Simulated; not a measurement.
# BH3F (doublet): correlated methods under varied settings at distance B1–H4 along a hydrogen transfer = 1.278 Å

Aim: run BH3F (doublet) at one geometry under a spread of methods and options, and see what each costs and gives.

The runs use an electronic-structure code, Gaussian basis; the settings change from run to run.

16 further runs of the same task are left out: 9 for a known fault of the program, 1 for a mislabelled method, 5 that didn't finish, 1 set aside as unsound or not needed.

## (1) The system

The geometry derives from fragments relaxed apart (PBE0/def2-TZVP) and kept rigid, so it is no stationary point. A hydrogen atom is moved between rigid fragments.

5 atoms, charge 0, spin multiplicity 2.

Atoms are counted from 1 here; the program's logs count them from 0.

Bond lengths: B1–H2 1.193 Å, B1–H3 1.193 Å, B1–H4 1.278 Å. Angles: H2–B1–H3 120.0°, H2–B1–H4 120.0°, H3–B1–H4 120.0°.

## (2) MP2 on ROHF/cc-pVDZ

Contents of in.yaml:

```yaml
crystal:
  periodic: [false, false, false]
  atoms:
    - {symbol: B, position_ang: [-1.557383, 0.000000, 0.000000]}
    - {symbol: H, position_ang: [-2.154117, 1.033571, 0.000000]}
    - {symbol: H, position_ang: [-2.154117, -1.033571, 0.000000]}
    - {symbol: H, position_ang: [-0.279383, 0.000000, 0.000000]}
    - {symbol: F, position_ang: [1.129617, 0.000000, 0.000000]}
basis:
  gaussian: {orbitals: cc-pVDZ}
magnetization: {spin_polarized: false, initial_magnetization: 1}
correlation: {method: mp2, electrons: outside_noble_gas}
scf: {lower_state_search: off}
```

The run is started by

```console
$ dft run in.yaml --threads 1 --pin off --events-out ev --progress --plain --max-ram 2393MiB
```

The program printed:

```text
Functional definition: HF
  name "HF"
  cite "Fock, Z. Phys. 61, 126 (1930) doi:10.1007/BF01340294"
  parent pbe
  exchange = exact_x
  correlation = 0
these checks for a lower state are left out or cut short: stability, starts, cluster_reference, orbital_swaps, neighbouring_geometries, increment
386 factors; integrals over basis functions are off by at most 1.2e-3 eV
mean field evaluation 1: about -3417.1445 eV, gradient 3.0e1 eV
mean field evaluation 2: about -3417.1633 eV, gradient 3.0e1 eV
mean field evaluation 4: about -3420.7123 eV, gradient 6.8e0 eV
mean field evaluation 8: about -3421.3979 eV, gradient 1.7e0 eV
mean field evaluation 16: about -3421.4113 eV, gradient 2.3e-6 eV
mean field -3421.41129873 eV, -125.7345461125 hartree, gradient 1.9e-6 eV, S^2 0.750000; 0 other end points of the search recorded, 0 dependent functions left out
2 core orbitals not correlated: weight in the atoms' cores, before any rotation towards them, 1.000 or more for the frozen orbitals, at most 0.000 for the correlated occupied ones
reference -3421.41129873 eV, -125.7345461125 hartree; 7, 6 occupied and 34, 35 virtual orbitals, 386 factors
second order -6.87897600 eV of doubles, -0.12516837 eV of singles
Total energy: -3428.41544310 eV, -125.9919436706 hartree
Checks for a lower state left out: stability, starts, cluster_reference, orbital_swaps, neighbouring_geometries, increment
```

Wall time 0.09 s (1 thread of AMD EPYC 9R45, shared host).

## (3) CCSD(T) on UHF/def2-SVP

Edit in.yaml of step 2 so:

```diff
@@ -9,5 +9,5 @@
 basis:
-  gaussian: {orbitals: cc-pVDZ}
-magnetization: {spin_polarized: false, initial_magnetization: 1}
-correlation: {method: mp2, electrons: outside_noble_gas}
+  gaussian: {orbitals: def2-SVP}
+magnetization: {spin_polarized: true, initial_magnetization: 1}
+correlation: {method: ccsd_t, electrons: all, diis_vectors: 2}
 scf: {lower_state_search: off}
```

Launched as before.

The program printed, shortened:

```text
Functional definition: HF
  name "HF"
  cite "Fock, Z. Phys. 61, 126 (1930) doi:10.1007/BF01340294"
  parent pbe
[...]
426 factors; integrals over basis functions are off by at most 1.3e-3 eV
[...]
mean field -3418.58778294 eV, -125.6307838211 hartree, gradient 1.6e-6 eV, S^2 0.770442; 0 other end points of the search recorded, 0 dependent functions left out
reference -3418.58778294 eV, -125.6307838211 hartree; 9, 8 occupied and 34, 35 virtual orbitals, 426 factors
second order -6.89765788 eV of doubles, -0.00000000 eV of singles
cycle   1  -7.52782420 eV  change   -6.3e-1 eV  update   6.9e-2
[...]
cycle  13  -7.89506912 eV  change    1.7e-5 eV  update   1.9e-5
perturbative correction -0.10929387 eV, -0.0040164756 hartree
Total energy: -3426.59214593 eV, -125.9249387355 hartree
Checks for a lower state left out: stability, starts, cluster_reference, orbital_swaps, neighbouring_geometries, increment
```

It took 0.63 s on 1 thread of AMD EPYC 9R45, shared host.

From the report: ⟨S²⟩ of the determinant 0.770 (pure doublet: 0.75); correlation -8.0044 eV; T1 0.025; largest double amplitude 0.05.

## (4) HF/def2-SVP

Edit in.yaml of step 3 so:

```diff
@@ -11,3 +11,4 @@
 magnetization: {spin_polarized: true, initial_magnetization: 1}
-correlation: {method: ccsd_t, electrons: all, diis_vectors: 2}
-scf: {lower_state_search: off}
+hamiltonian: {xc: hf}
+scf: {lower_state_search: full}
+output: {orbitals: {seedname: orbitals}}
```

Launched as before.

The program printed:

```text
Functional definition: HF
  name "HF"
  cite "Fock, Z. Phys. 61, 126 (1930) doi:10.1007/BF01340294"
  parent pbe
  exchange = exact_x
  correlation = 0
426 factors; integrals over basis functions are off by at most 1.3e-3 eV
mean field evaluation 1: about -3414.4958 eV, gradient 2.2e1 eV
mean field evaluation 2: about -3414.5168 eV, gradient 2.2e1 eV
mean field evaluation 4: about -3417.8070 eV, gradient 4.9e0 eV
mean field evaluation 8: about -3418.5756 eV, gradient 6.4e-1 eV
mean field evaluation 16: about -3415.1080 eV, gradient 2.1e1 eV
mean field evaluation 32: about -3416.1102 eV, gradient 2.1e1 eV
mean field evaluation 64: about -3417.6464 eV, gradient 1.7e-5 eV
mean field evaluation 96: about -3418.4598 eV, gradient 1.7e0 eV
mean field evaluation 128: about -3413.5672 eV, gradient 6.6e-5 eV
mean field -3418.58778294 eV, -125.6307838211 hartree, gradient 5.2e-5 eV, S^2 0.770442; 8 other end points of the search recorded, 0 dependent functions left out
reference -3418.58778294 eV, -125.6307838211 hartree; 9, 8 occupied and 34, 35 virtual orbitals, 426 factors
Total energy: -3418.58778294 eV, -125.6307838211 hartree
```

Run time: 0.36 s. Hardware: 1 thread of AMD EPYC 9R45, shared host.

From the report: ⟨S²⟩ of the determinant 0.770 (pure doublet: 0.75).

## (5) CASSCF(1,6)/6-31G

Edit in.yaml of step 4 so:

```diff
@@ -9,6 +9,6 @@
 basis:
-  gaussian: {orbitals: def2-SVP}
-magnetization: {spin_polarized: true, initial_magnetization: 1}
-hamiltonian: {xc: hf}
-scf: {lower_state_search: full}
-output: {orbitals: {seedname: orbitals}}
+  gaussian: {orbitals: 6-31G, point_charges: [{charge: 1.00, position_ang: [5.153, -0.963, -0.098]}]}
+magnetization: {spin_polarized: false, initial_magnetization: 1}
+hamiltonian: {pseudopotentials: {relativity: none}}
+correlation: {active_space: {window: {electrons: 1, orbitals: 6}, states: [{multiplicity: 2, weights: [1, 1, 1]}]}}
+output: {forces: true}
```

Same command.

The program printed, shortened:

```text
Functional definition: HF
  name "HF"
  cite "Fock, Z. Phys. 61, 126 (1930) doi:10.1007/BF01340294"
  parent pbe
[...]
481 factors; integrals over basis functions are off by at most 1.4e-7 eV
[...]
mean field -3420.76818116 eV, -125.7109119776 hartree, gradient 2.2e-6 eV, S^2 0.750000; 8 other end points of the search recorded, 0 dependent functions left out
reference -3420.76818116 eV, -125.7109119776 hartree; 9, 8 occupied and 15, 16 virtual orbitals, 481 factors
state -3419.57292922 eV, -125.6669872791 hartree
state -3414.75103543 eV, -125.4897859506 hartree
state -3406.66745258 eV, -125.1927197603 hartree
[...]
Total energy: -3413.66380574 eV, -125.4498309967 hartree
Atom 0 at    -1.557383     0.000000     0.000000 Å, force    -4.413088     0.126033     0.000595 eV/Å
Atom 1 at    -2.154117     1.033571     0.000000 Å, force     0.604449     1.037881    -0.000025 eV/Å
Atom 2 at    -2.154117    -1.033571     0.000000 Å, force     0.508990    -1.182460    -0.000183 eV/Å
Atom 3 at    -0.279383     0.000000     0.000000 Å, force     8.595249     0.037990     0.000997 eV/Å
Atom 4 at     1.129617     0.000000     0.000000 Å, force    -5.197429    -0.046938    -0.004351 eV/Å
Dipole moment:    -0.468640     0.016255     0.000426 e Å
```

Run time: 0.27 s. Hardware: 1 thread of AMD EPYC 9R45, shared host.

From the report: 6 determinants; active occupations (of the averaged states) 0.33, 0.33, 0.33, 0.00, 0.00, 0.00.

## (6) CCSDT on UHF/STO-3G

Contents of in.yaml:

```yaml
crystal:
  periodic: [false, false, false]
  atoms:
    - {symbol: B, position_ang: [-1.557383, 0.000000, 0.000000]}
    - {symbol: H, position_ang: [-2.154117, 1.033571, 0.000000]}
    - {symbol: H, position_ang: [-2.154117, -1.033571, 0.000000]}
    - {symbol: H, position_ang: [-0.279383, 0.000000, 0.000000]}
    - {symbol: F, position_ang: [1.129617, 0.000000, 0.000000]}
basis:
  gaussian: {orbitals: STO-3G}
magnetization: {spin_polarized: true, initial_magnetization: 1}
correlation: {method: ccsdt, electrons: valence}
scf: {omitted_lower_state_checks: [cluster_reference]}
```

The command is unchanged.

The program printed, shortened:

```text
Functional definition: HF
  name "HF"
  cite "Fock, Z. Phys. 61, 126 (1930) doi:10.1007/BF01340294"
  parent pbe
[...]
197 factors; integrals over basis functions are off by at most 5.2e-8 eV
[...]
mean field -3374.87572447 eV, -124.0243953013 hartree, gradient 1.7e-6 eV, S^2 0.757850; 12 other end points of the search recorded, 0 dependent functions left out
2 core orbitals not correlated: weight in the atoms' cores, before any rotation towards them, 1.000 or more for the frozen orbitals, at most 0.000 for the correlated occupied ones
reference -3374.87572447 eV, -124.0243953013 hartree; 7, 6 occupied and 4, 5 virtual orbitals, 197 factors
second order -1.05122706 eV of doubles, -0.00000000 eV of singles
cycle   1  -1.37323606 eV  change   -3.2e-1 eV  update   4.3e-2
[...]
cycle  21  -1.57104383 eV  change   -1.2e-7 eV  update   7.3e-7
Total energy: -3376.44676830 eV, -124.0821300972 hartree
Checks for a lower state left out: cluster_reference
```

Wall time 0.48 s (1 thread of AMD EPYC 9R45, shared host).

From the report: ⟨S²⟩ of the determinant 0.758 (pure doublet: 0.75); correlation -1.5710 eV; T1 0.004; largest double amplitude 0.06.

## (7) CCSD on UHF/def2-SVP

Edit in.yaml of step 6 so:

```diff
@@ -9,5 +9,4 @@
 basis:
-  gaussian: {orbitals: STO-3G}
+  gaussian: {orbitals: def2-SVP}
 magnetization: {spin_polarized: true, initial_magnetization: 1}
-correlation: {method: ccsdt, electrons: valence}
-scf: {omitted_lower_state_checks: [cluster_reference]}
+correlation: {method: ccsd, electrons: all}
```

Launched as before.

The program printed, shortened:

```text
Functional definition: HF
  name "HF"
  cite "Fock, Z. Phys. 61, 126 (1930) doi:10.1007/BF01340294"
  parent pbe
[...]
426 factors; integrals over basis functions are off by at most 1.3e-3 eV
[...]
mean field -3418.58778294 eV, -125.6307838211 hartree, gradient 1.6e-6 eV, S^2 0.770442; 12 other end points of the search recorded, 0 dependent functions left out
determinant -3418.58778294 eV, -125.6307838211 hartree, with singles and doubles -3426.48022142 eV, -125.9208255855 hartree
determinant -3417.64640009 eV, -125.5961886393 hartree, with singles and doubles -3425.12292224 eV, -125.8709457605 hartree
determinant -3417.63877046 eV, -125.5959082558 hartree, with singles and doubles -3425.11600438 eV, -125.8706915338 hartree
reference -3418.58778294 eV, -125.6307838211 hartree; 9, 8 occupied and 34, 35 virtual orbitals, 426 factors
second order -6.89765788 eV of doubles, -0.00000000 eV of singles
cycle   1  -7.89285641 eV  change   -4.2e-4 eV  update   1.5e-3
[...]
cycle   8  -7.89509231 eV  change    9.4e-6 eV  update   4.3e-6
Total energy: -3426.48287526 eV, -125.9209231122 hartree
```

It took 1.5 s on 1 thread of AMD EPYC 9R45, shared host.

From the report: ⟨S²⟩ of the determinant 0.770 (pure doublet: 0.75); correlation -7.8951 eV; T1 0.025; largest double amplitude 0.05.

## (8) CCSD(T) on ROHF/6-31G*

Edit in.yaml of step 7 so:

```diff
@@ -9,4 +9,6 @@
 basis:
-  gaussian: {orbitals: def2-SVP}
-magnetization: {spin_polarized: true, initial_magnetization: 1}
-correlation: {method: ccsd, electrons: all}
+  gaussian: {orbitals: "6-31G*"}
+magnetization: {spin_polarized: false, initial_magnetization: 1}
+correlation: {method: ccsd_t, electrons: outside_noble_gas, diis_vectors: 1}
+scf: {lower_state_search: full}
+output: {forces: true}
```

The command is unchanged.

The program printed, shortened:

```text
Functional definition: HF
  name "HF"
  cite "Fock, Z. Phys. 61, 126 (1930) doi:10.1007/BF01340294"
  parent pbe
[...]
360 factors; integrals over basis functions are off by at most 8.7e-4 eV
[...]
mean field -3421.09149380 eV, -125.7227934982 hartree, gradient 6.0e-6 eV, S^2 0.750000; 18 other end points of the search recorded, 0 dependent functions left out
[...]
determinant -3421.09149380 eV, -125.7227934982 hartree, with singles and doubles -3428.00392189 eV, -125.9768205448 hartree
determinant -3420.29262159 eV, -125.6934354857 hartree, with singles and doubles -3426.65444841 eV, -125.9272283094 hartree
determinant -3420.28464630 eV, -125.6931423993 hartree, with singles and doubles -3426.64622689 eV, -125.9269261738 hartree
2 core orbitals not correlated: weight in the atoms' cores, before any rotation towards them, 1.000 or more for the frozen orbitals, at most 0.000 for the correlated occupied ones
reference -3421.09149380 eV, -125.7227934982 hartree; 7, 6 occupied and 27, 28 virtual orbitals, 360 factors
second order -5.87061358 eV of doubles, -0.11374914 eV of singles
cycle   1  -6.91273831 eV  change   -3.1e-4 eV  update   1.2e-3
[...]
cycle  25  -6.91505106 eV  change   -5.6e-7 eV  update   3.6e-7
perturbative correction -0.11308535 eV, -0.0041558101 hartree
[...]
Total energy: -3428.11963022 eV, -125.9810727475 hartree
Atom 0 at    -1.557383     0.000000     0.000000 Å, force    -0.136666    -0.000000     0.000000 eV/Å
Atom 1 at    -2.154117     1.033571     0.000000 Å, force     0.250657     0.146598    -0.000000 eV/Å
Atom 2 at    -2.154117    -1.033571     0.000000 Å, force     0.250657    -0.146598     0.000000 eV/Å
Atom 3 at    -0.279383     0.000000     0.000000 Å, force     0.065782     0.000000     0.000000 eV/Å
Atom 4 at     1.129617     0.000000     0.000000 Å, force    -0.430429     0.000000     0.000000 eV/Å
Dipole moment:    -0.391864     0.000000    -0.000000 e Å
```

It took 1.8 s on 1 thread of AMD EPYC 9R45, shared host.

From the report: correlation -7.0281 eV; T1 0.041; largest double amplitude 0.05.

## (9) The runs in one table

Where basis and cores are those of an earlier UCCSDT(Q)/cc-pVDZ run (-3429.6079 eV), and the state is the same kind, the miss against it is given.

| level | correlated | functions | energy (eV) | from UCCSDT(Q) (meV) | time |
| --- | --- | --- | --- | --- | --- |
| MP2 on ROHF/cc-pVDZ | outside noble gas | 43 | -3428.4154 | 1192.4 | 0.09 s |
| CCSD(T) on UHF/def2-SVP | all | 43 | -3426.5921 |  | 0.63 s |
| HF/def2-SVP |  | 43 | -3418.5878 |  | 0.36 s |
| CASSCF(1,6)/6-31G (mean of several states, beside a point charge) |  | 24 | -3413.6638 |  | 0.27 s |
| CCSDT on UHF/STO-3G | valence | 13 | -3376.4468 |  | 0.48 s |
| CCSD on UHF/def2-SVP | all | 43 | -3426.4829 |  | 1.5 s |
| CCSD(T) on ROHF/6-31G* | outside noble gas | 36 | -3428.1196 |  | 1.8 s |

## (10) Outcome

```
quantity                          value
    runs                              7
quickest    MP2 on ROHF/cc-pVDZ, 0.09 s
 slowest  CCSD(T) on ROHF/6-31G*, 1.8 s
```

Total energies in different bases, with other cores or another treatment of relativity can't be set against each other. CCSD(T) on ROHF/6-31G* took 20 times as long as MP2 on ROHF/cc-pVDZ; the jobs differ in more than the method.
